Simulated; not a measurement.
## IrO$_{2}$: computed property card

IrO2:
```yaml
crystal:
  lattice:
    - [4.43234, 0.00000, 0.00000]
    - [0.00000, 4.43234, 0.00000]
    - [0.00000, 0.00000, 3.13670]
  atoms:
    - { symbol: Ir, position: [0.50000, 0.50000, 0.50000] }
    - { symbol: Ir, position: [0.00000, 0.00000, 0.00000] }
    - { symbol: O, position: [0.69086, 0.69086, 0.00000] }
    - { symbol: O, position: [0.30914, 0.30914, 0.00000] }
    - { symbol: O, position: [0.80914, 0.19086, 0.50000] }
    - { symbol: O, position: [0.19086, 0.80914, 0.50000] }
```

Space group P4_2/mnm (No. 136), rutile; conventional cell a = b = 4.432 Å, c = 3.137 Å, α = β = γ = 90.00°.

Method: LDA in a plane-wave PAW code. Structure relaxed to zero pressure with the same functional. Other levels are named where they apply.

Cell and energy:

```
Property                                                       Value
-----------------------------------------------------  -------------
Volume per atom                                             10.27 Å³
Density                                                  12.08 g/cm³
Formation energy from the elements (no fitted shifts)  -0.97 eV/atom
```

Electronic structure:

```
Item                                                                         Value
------------------------------------  --------------------------------------------
Electronic character                                             metallic (no gap)
Density of states at the Fermi level  0.46 states/eV per atom (mean over ±0.08 eV)
```

Mechanics:

```
Property                                                                                                 Value
--------------------------------------------  ----------------------------------------------------------------
Bulk modulus (Birch–Murnaghan fit)                                                                     312 GPa
Pressure derivative B′                                                                                     4.6
Elastic constants (relaxed ions, GPa)         C11 = 354, C12 = 304, C13 = 234, C33 = 714, C44 = 114, C66 = 250
Mechanical stability                                                    stable (all eigenvalues of C positive)
Hill bulk and shear moduli                                                                     321 and 107 GPa
Young's modulus                                                                                        288 GPa
Poisson's ratio                                                                                           0.35
Debye temperature from the elastic constants                                                             457 K
```

Phonons:

```
Property                                       Result
-----------------------------  ----------------------
Highest zone-centre frequency                772 cm⁻¹
Zone-centre stability          no imaginary mode at Γ
```

Measured values beside these (the calculation is for a static lattice, so differences also hold thermal and zero-point effects unless the basis says static lattice):

| quantity | measured | LDA | basis and source |
|---|---|---|---|
| a (Å) | 4.505 | 4.432 | room temperature; as given in Zenji Hiroi, Progress in Solid State Chemistry (2015), arXiv:1503.02262 |
| c (Å) | 3.159 | 3.137 | room temperature; as given in Zenji Hiroi, Progress in Solid State Chemistry (2015), arXiv:1503.02262 |
| ΔH_f (eV/atom) | -0.84 | -0.97 | room temperature; 298 K; sources disagree; as given in arXiv:1811.08952 |

The LDA relaxation kept the symmetry of its start. The run is not spin-polarised. As this level gives no gap, shear constants depend on the k-mesh and smearing (Fermi–Dirac, 0.1 eV here). As this level gives no gap, phonon frequencies hold no LO–TO term and depend on the k-mesh and smearing (Fermi–Dirac, 0.1 eV here). The references are the lowest solids computed at this level, not always the standard phases (solids in place of the gases). Scalar-relativistic: spin–orbit coupling is off unless named, which matters more the heavier the elements.

Potentials: the earlier of the program's two PAW sets. The files were generated under PBE; for other functionals the program regenerates the frozen cores, and for LDA and PBEsol the local potential too.
